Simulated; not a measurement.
System: chalcopyrite AgGaSe2. Method: r²SCAN-D4 (PAW).

Numerical settings: plane-wave cutoff 560 eV, 8×8×8 k mesh, Fermi–Dirac smearing 0.01 eV, no spin polarisation, scalar-relativistic PAW data made under PBE.

Properties against volume:

Shape and atoms are relaxed at each volume.

| V (Å³/atom) | P (GPa) | direct gap at Γ (eV) | c (Å) | a (Å) |
|---|---|---|---|---|
| 23.553 | 2.68 | 1.001 | 10.706 | 5.933 |
| 24.044 | 1.27 | 0.936 | 10.833 | 5.959 |
| 24.535 | 0.00 | 0.878 | 10.930 | 5.993 |
| 25.025 | -1.13 | 0.825 | 11.021 | 6.028 |
| 25.516 | -2.14 | 0.773 | 11.115 | 6.061 |

A straight line through the gaps at Γ against ln V gives a volume deformation potential dE_g(Γ)/d ln V of -2.8 eV: the gap at Γ widens under compression.

Measured, for comparison: band gap 1.83 eV (temperature not stated, not corrected to a static lattice, direct or pseudo-direct at Γ; as tabulated in Ghosh et al. (2024), arXiv:2401.16805).

Spin–orbit coupling is not included.

The program is an electronic-structure code.
